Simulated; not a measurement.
MgTe (wurtzite, P6_3mc), PBEsol in a plane-wave PAW code, all energies at zero smearing, with the estimated change up to a 700 eV cutoff added, with one set of potentials and settings (totals compare only within such a set). Cell of 4 atoms (2 Mg, 2 Te): -17630.436 eV.

```tsv
element	reference phase	E (eV/atom)
Mg	P6_3/mmc, 2 atoms in the cell	-1912.0511
Te	P3_121, 3 atoms in the cell	-6901.5142
```

Formation energy per atom, worked out: (-17630.436 − 2×(-1912.0511) − 2×(-6901.5142))/4 = -0.826 eV/atom (-80 kJ per mol of atoms), at 0 K, without zero-point energy or fitted corrections.

Measured, for comparison: ΔH_f (eV/atom) -1.08 [room temperature; 298 K; as given in Yubo Zhang, Daniil A. Kitchaev, Julia Yang et al., npj Computational Materials (2018), doi:10.1038/s41524-018-0065-z] against -0.83. The calculation is for a static lattice.

The cell was relaxed with PBEsol under the symmetry of its start. The references are the lowest solids computed at this level, not always the standard phases. Spin–orbit coupling is left out wherever it is not named.

Potentials: the later of the program's two PAW sets.
